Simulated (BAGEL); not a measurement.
# H2CO (formaldehyde) at CASPT2(12,10)/6-31G(d) (density fitting with qzvpp-jkfit, spherical functions)

What is the vertical ionisation energy of H2CO (formaldehyde) at CASPT2(12,10)/6-31G* (density fitting with qzvpp-jkfit, spherical functions)? 

The results are computed with BAGEL 1.2.2.

**What was measured.**

From NIST CCCBDB, for the gas: vertical ionisation energy 10.88 eV.

How close the calculation comes is told below.

### 1 Starting point

H2CO has 4 atoms, charge 0, and is taken as a singlet. As SMILES, `C=O`. Geometry: relaxed at PBE0-D4/def2-TZVP.

Bond lengths: C1–O2 1.195 Å, C1–H3 1.109 Å, C1–H4 1.109 Å. Angles: O2–C1–H3 122.0°, O2–C1–H4 122.0°, H3–C1–H4 116.0°.

### 2 A single-point energy at CASPT2(12,10)/6-31G(d) (density fitting with qzvpp-jkfit, spherical functions)

input.json reads:

```json
{ "bagel": [

{
  "title": "molecule",
  "basis": "6-31gs.json",
  "df_basis": "qzvpp-jkfit",
  "angstrom": true,
  "geometry": [
    { "atom": "C", "xyz": [      -0.002800,      -0.002200,      -0.003300 ] },
    { "atom": "O", "xyz": [       0.692000,       0.544400,       0.801300 ] },
    { "atom": "H", "xyz": [      -0.544800,       0.559700,      -0.790500 ] },
    { "atom": "H", "xyz": [      -0.144300,      -1.101900,      -0.007500 ] }
  ]
},

{ "title": "hf" },

{ "title": "casscf", "nstate": 1, "nact": 10, "nclosed": 2, "nspin": 0, "maxiter": 200, "natocc": true },

{ "title": "print", "file": "orbitals.molden", "orbitals": true },

{ "title": "smith", "method": "caspt2", "ms": true, "xms": true, "sssr": true, "shift": 0.0, "ncore": 2 }

]}
```

The basis set 6-31G* is read from a file made from the Basis Set Exchange's data (not shown).

Started as:

```sh
$ BAGEL_NUM_THREADS=1 BAGEL input.json > input.out
```

Log:

```text
* using 1 threads per process

  ===============================================================
  ===============================================================

  *** Geometry ***

  { "atom" : "C", "xyz" : [     -0.005291,     -0.004157,     -0.006236 ] },
  { "atom" : "O", "xyz" : [      1.307690,      1.028767,      1.514238 ] },
  { "atom" : "H", "xyz" : [     -1.029523,      1.057680,     -1.493829 ] },
  { "atom" : "H", "xyz" : [     -0.272687,     -2.082289,     -0.014173 ] },

  Number of auxiliary basis functions:      188

  Since a DF basis is specified, we compute 2- and 3-index integrals:
    o Being stored without compression. Storage requirement is 0.002 GB

  Number of basis functions:       32
  Number of electrons      :       16

    * METHOD: MOLECULE                             0.02

  *** RHF ***

  === Nuclear Repulsion ===
    31.4580731864

      * DIIS with orbital gradients will be used.

  === RHF iteration (6-31gs.json) ===
      0       -113.71547585          0.04462230           0.00
      1       -113.77531235          0.03661213           0.00
      2       -113.86356440          0.00305403           0.00
      3       -113.86475437          0.00089423           0.00
      4       -113.86489317          0.00041584           0.00
      5       -113.86494182          0.00010430           0.00
      6       -113.86494366          0.00001691           0.00
      7       -113.86494369          0.00000299           0.00
      8       -113.86494369          0.00000066           0.00
      9       -113.86494369          0.00000030           0.00
     10       -113.86494369          0.00000003           0.00
     11       -113.86494369          0.00000001           0.00
    * SCF iteration converged.

    * Permanent dipole moment:
           (    0.618073,     0.486188,     0.715743) a.u.

    * METHOD: HF                                   0.05

  ---------------------------
      CASSCF calculation
  ---------------------------

    * nstate   :      1
    * nclosed  :      2
    * nact     :     10
    * nvirt    :     20
  === CASSCF iteration (6-31gs.json) ===

    * Using the second-order algorithm

      0  0      -113.91342667     9.62e-03      0.73

      1  0      -113.96798336     4.93e-03      0.81

      2  0      -113.99345479     2.07e-03      0.82

      3  0      -113.99719767     8.24e-04      0.78

      4  0      -113.99765861     4.26e-04      0.79

      5  0      -113.99779575     2.47e-04      0.78

      6  0      -113.99785376     1.55e-04      0.78

      7  0      -113.99788095     1.02e-04      0.78

      8  0      -113.99789408     6.92e-05      0.80

      9  0      -113.99790048     4.75e-05      0.79

     10  0      -113.99790360     3.28e-05      0.78

     11  0      -113.99790513     2.28e-05      0.79

     12  0      -113.99790587     1.58e-05      0.79

     13  0      -113.99790623     1.10e-05      0.78
[... 281 lines of this table left out ...]
    154  0      -113.99864435     3.46e-08      0.83

    155  0      -113.99864435     2.73e-08      0.84

    156  0      -113.99864435     2.15e-08      0.84

    157  0      -113.99864435     1.70e-08      0.83

    158  0      -113.99864435     1.34e-08      0.83

    159  0      -113.99864435     1.06e-08      0.83

    160  0      -113.99864435     8.35e-09      0.84

    * Second-order optimization converged. *

     guess   0:   closed 111111....           open ..........

  === FCI iteration ===

      0  0      -113.86183592     2.80e-03      0.04
      1  0      -113.98291683     1.05e-03      0.04
      2  0      -113.99692223     3.64e-04      0.04
      3  0      -113.99838620     1.37e-04      0.04
      4  0      -113.99862110     4.32e-05      0.04
      5  0      -113.99864197     1.38e-05      0.04
      6  0      -113.99864407     4.89e-06      0.04
      7  0      -113.99864431     1.91e-06      0.04
      8  0      -113.99864434     7.46e-07      0.04
      9  0      -113.99864435     2.79e-07      0.04
     10  0      -113.99864435     1.03e-07      0.04
     11  0      -113.99864435     3.94e-08      0.04
     12  0      -113.99864435     1.53e-08      0.04
     13  0      -113.99864435     5.03e-09      0.04
     14  0      -113.99864435     1.70e-09      0.04
     15  0      -113.99864435     5.78e-10      0.04
     16  0      -113.99864435     2.01e-10      0.04
     17  0 *    -113.99864435     6.51e-11      0.04

     * ci vector, state   0, <S^2> = 0.0000
       222222....    -0.9690634888
       22222.2...     0.1388264723
       2222.2.2..     0.0506593921

    * METHOD: CASSCF                             129.74

    * METHOD: PRINT                                0.00

  === SMITH program ===

    * freezing 2 orbitals

    * Approximate memory requirement for SMITH calulation per MPI process:
      o Storage requirement for T-amplitude, lambda, and residual is 0.00 GB
      o Storage requirement for MO integrals is 0.00 GB
    * Calculating and saving rdm4f

    * Zeroth order energy : state  0       -9.0896028282

    * CASPT2 iteration is performed using redundant basis

      ---- iteration ----

        0    -0.16462543     0.01246031      0.20
        1    -0.16639669     0.00148088      0.20
        2    -0.16643704     0.00020923      0.19
        3    -0.16643784     0.00003437      0.19
        4    -0.16643787     0.00000507      0.20
        5    -0.16643787     0.00000101      0.19
        6    -0.16643787     0.00000014      0.19

      -------------------

    * CASPT2 energy : state  0     -114.1650822180
        reference weight              0.9579467941

    * METHOD: SMITH                               13.69

  ===============================================================
```

It took 2.4 min on 1 thread of Arm Neoverse V2, shared host; peak memory 5.1 GiB.

### 3 The doublet cation at the same level

input.json reads:

```json
{ "bagel": [

{
  "title": "molecule",
  "basis": "6-31gs.json",
  "df_basis": "qzvpp-jkfit",
  "angstrom": true,
  "geometry": [
    { "atom": "C", "xyz": [   -0.002800,   -0.002200,   -0.003300 ] },
    { "atom": "O", "xyz": [    0.692000,    0.544400,    0.801300 ] },
    { "atom": "H", "xyz": [   -0.544800,    0.559700,   -0.790500 ] },
    { "atom": "H", "xyz": [   -0.144300,   -1.101900,   -0.007500 ] }
  ]
},
{
  "title": "hf",
  "charge": 2
},
{
  "title": "casscf",
  "nstate": 1,
  "nact": 10,
  "nclosed": 2,
  "charge": 1,
  "nspin": 1,
  "maxiter": 200,
  "natocc": true
},
{
  "title": "print",
  "file": "orbitals.molden",
  "orbitals": true
},
{
  "title": "smith",
  "method": "caspt2",
  "ms": true,
  "xms": true,
  "sssr": true,
  "shift": 0.0,
  "ncore": 2
}

]}
```

The basis set 6-31G* is read from a file made from the Basis Set Exchange's data (not shown).

Started as:

```sh
$ BAGEL_NUM_THREADS=1 BAGEL input.json > input.out
```

Log:

```text
* using 1 threads per process

  ===============================================================
  ===============================================================

  *** Geometry ***

  { "atom" : "C", "xyz" : [     -0.005291,     -0.004157,     -0.006236 ] },
  { "atom" : "O", "xyz" : [      1.307690,      1.028767,      1.514238 ] },
  { "atom" : "H", "xyz" : [     -1.029523,      1.057680,     -1.493829 ] },
  { "atom" : "H", "xyz" : [     -0.272687,     -2.082289,     -0.014173 ] },

  Number of auxiliary basis functions:      188

  Since a DF basis is specified, we compute 2- and 3-index integrals:
    o Being stored without compression. Storage requirement is 0.002 GB

  Number of basis functions:       32
  Number of electrons      :       16

    * METHOD: MOLECULE                             0.02

  *** RHF ***

  === Nuclear Repulsion ===
    31.4580731864

      * DIIS with orbital gradients will be used.

  === RHF iteration (6-31gs.json) ===
      0       -112.46792178          0.04953908           0.00
      1       -112.51849997          0.05001915           0.00
      2       -112.65575146          0.00825341           0.00
      3       -112.66641612          0.00445741           0.00
      4       -112.67195985          0.00189476           0.00
      5       -112.67305638          0.00021147           0.00
      6       -112.67306226          0.00005732           0.00
      7       -112.67306288          0.00001900           0.00
      8       -112.67306291          0.00001036           0.00
      9       -112.67306292          0.00000151           0.00
     10       -112.67306293          0.00000029           0.00
     11       -112.67306293          0.00000007           0.00
     12       -112.67306293          0.00000002           0.00
     13       -112.67306293          0.00000000           0.00
    * SCF iteration converged.

    * Permanent dipole moment:
           (    0.977476,     0.769113,     1.131890) a.u.

    * METHOD: HF                                   0.05

  ---------------------------
      CASSCF calculation
  ---------------------------

    * nstate   :      1
    * nclosed  :      2
    * nact     :     10
    * nvirt    :     20
  === CASSCF iteration (6-31gs.json) ===

    * Using the second-order algorithm

      0  0      -113.55233141     2.83e-02      0.95

      1  0      -113.61262555     4.46e-03      1.03

      2  0      -113.63795671     1.81e-03      1.08

      3  0      -113.64116340     6.30e-04      1.08

      4  0      -113.64135552     2.26e-04      1.09

      5  0      -113.64137410     8.11e-05      1.07

      6  0      -113.64137664     3.08e-05      1.03

      7  0      -113.64137707     1.28e-05      1.02

      8  0      -113.64137716     5.80e-06      1.04

      9  0      -113.64137718     2.81e-06      1.04

     10  0      -113.64137719     1.41e-06      1.03

     11  0      -113.64137719     7.15e-07      1.04

     12  0      -113.64137719     3.66e-07      1.05

     13  0      -113.64137719     1.88e-07      1.06

     14  0      -113.64137719     9.63e-08      1.04

     15  0      -113.64137719     4.94e-08      1.06

     16  0      -113.64137719     2.53e-08      1.05

     17  0      -113.64137719     1.30e-08      1.05

     18  0      -113.64137719     6.65e-09      1.02

    * Second-order optimization converged. *

     guess   0:   closed 11111.....           open .....1....

  === FCI iteration ===

      0  0      -113.49716487     2.49e-03      0.05
      1  0      -113.61678055     1.08e-03      0.05
      2  0      -113.63814057     4.12e-04      0.05
      3  0      -113.64088881     1.61e-04      0.05
      4  0      -113.64126661     6.42e-05      0.05
      5  0      -113.64135125     3.15e-05      0.05
      6  0      -113.64137072     1.56e-05      0.05
      7  0      -113.64137616     6.81e-06      0.05
      8  0      -113.64137705     2.69e-06      0.05
      9  0      -113.64137716     1.23e-06      0.05
     10  0      -113.64137718     4.71e-07      0.05
     11  0      -113.64137719     1.85e-07      0.05
     12  0      -113.64137719     6.09e-08      0.05
     13  0      -113.64137719     2.04e-08      0.05
     14  0      -113.64137719     7.06e-09      0.05
     15  0      -113.64137719     2.36e-09      0.05
     16  0      -113.64137719     8.25e-10      0.05
     17  0      -113.64137719     2.94e-10      0.05
     18  0 *    -113.64137719     9.86e-11      0.05

     * ci vector, state   0, <S^2> = 0.7500
       22222a....     0.9621062562
       2222.a2...     0.1239317505
       222ab2a...    -0.0680970781
       222a2b..a.    -0.0591656138
       222aa2b...    -0.0578814419
       2222aba...     0.0503347056

    * METHOD: CASSCF                              20.86

    * METHOD: PRINT                                0.00

  === SMITH program ===

    * freezing 2 orbitals

    * Approximate memory requirement for SMITH calulation per MPI process:
      o Storage requirement for T-amplitude, lambda, and residual is 0.00 GB
      o Storage requirement for MO integrals is 0.00 GB
    * Calculating and saving rdm4f

    * Zeroth order energy : state  0      -12.4847974222

    * CASPT2 iteration is performed using redundant basis

      ---- iteration ----

        0    -0.14662984     0.00950569      0.18
        1    -0.14762220     0.00084315      0.17
        2    -0.14763470     0.00008804      0.20
        3    -0.14763482     0.00000972      0.21
        4    -0.14763482     0.00000103      0.20
        5    -0.14763482     0.00000012      0.20

      -------------------

    * CASPT2 energy : state  0     -113.7890120074
        reference weight              0.9622904156

    * METHOD: SMITH                               15.22

  ===============================================================
```

Run time: 36 s. Hardware: 1 thread of Arm Neoverse V2, shared host; peak memory 6.1 GiB.

### 4 Summary of results

Level: CASPT2(12,10)/6-31G* (density fitting with qzvpp-jkfit, spherical functions), 2 core orbitals frozen.

| quantity | value |
| --- | --- |
| singlet H2CO: total energy | -114.16508 Eh |
| doublet cation: total energy | -113.78901 Eh |
| vertical ionisation energy (to the doublet cation) | 10.233 eV |

What this shows: The vertical ionisation energy comes to 10.23 eV (236 kcal/mol). The measured vertical value is 10.88 eV (NIST CCCBDB): this level is 0.65 eV (6 %) too low.
